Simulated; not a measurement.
Rock-salt CsF, treated with LDA (plane waves, PAW).

Run with plane-wave cutoff 520 eV, 10×10×10 k mesh, Fermi–Dirac smearing 0.01 eV, scalar-relativistic PAW data made under PBE.

Properties against volume:

```
V (Å³/atom)  P (GPa)  direct gap at Γ (eV)  smallest gap on the k mesh (eV)
-----------  -------  --------------------  -------------------------------
23.064          2.46                 6.365                            5.256
23.555          1.53                 6.242                            5.310
24.046          0.72                 6.124                            5.359
24.536          0.00                 6.010                            5.404
25.027         -0.64                 5.902                            5.386
25.518         -1.20                 5.797                            5.315
26.009         -1.69                 5.697                            5.247
```

The fundamental gap (5.40 eV at the equilibrium volume, with added k points) lies elsewhere than Γ–Γ.

Measured, for comparison: band gap 9.9 eV (temperature not stated, no zero-point or thermal correction, our sources range from 9.90 to 10.00; as tabulated in Aguado et al. (1998), arXiv:cond-mat/9809176).

Spin–orbit coupling is not included.

The program is a code for electronic structure.
